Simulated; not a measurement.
**Question.** AgF$_{2}$ in space group Pbca (No. 61; Ag on 4a, F on 8c) is relaxed with DFT-PBEsol with PAW potentials. What lattice parameters of the conventional cell result?

**Answer.** a = 5.179 Å, b = 5.621 Å, c = 5.790 Å.

These are the values of the symmetrised cell.

**Question.** Give the free coordinates with the occupied sites.

**Answer.** In one choice of origin and axes:

| atom | site | symmetry | x | y | z |
|---|---|---|---|---|---|
| Ag | 4a | -1 | 0.0000 | 0.0000 | 0.0000 |
| F | 8c | 1 | 0.1901 | 0.1992 | 0.3779 |

**Question.** Is it a metal or does it have a gap at this level?

**Answer.** A gap of 0.09 eV, indirect.

Measured, for comparison: gap (eV) 3.40 [optical gap; temperature not stated; as given in Nimrod Bachar, Kacper Koteras, Jakub Gawraczynski et al., Physical Review Research (2022), arXiv:2105.08862] against 0.09 (no spin–orbit coupling). The calculation is for a static lattice.

The first step of the workflow began from a Materials Project structure, measured or hypothetical; the Crystallography Open Database files this formula in space group No. 61, but the cells were not matched. Its standing as an ambient phase is unchecked. The PBEsol relaxation kept the symmetry of its start, as lowered by the spin order; its stability against distortions is not shown here. Magnetic state: antiferromagnetic, the only order run, not a proven ground state. No Hubbard U is applied. A crystal of weakly bound layers computed without a dispersion correction: the cell and the soft elastic constants depend strongly on that. Spin–orbit coupling is left out wherever it is not named.

Potentials: the earlier of the program's two PAW sets. The files were generated under PBE; for other functionals the program regenerates the frozen cores, and for LDA and PBEsol the local potential too.
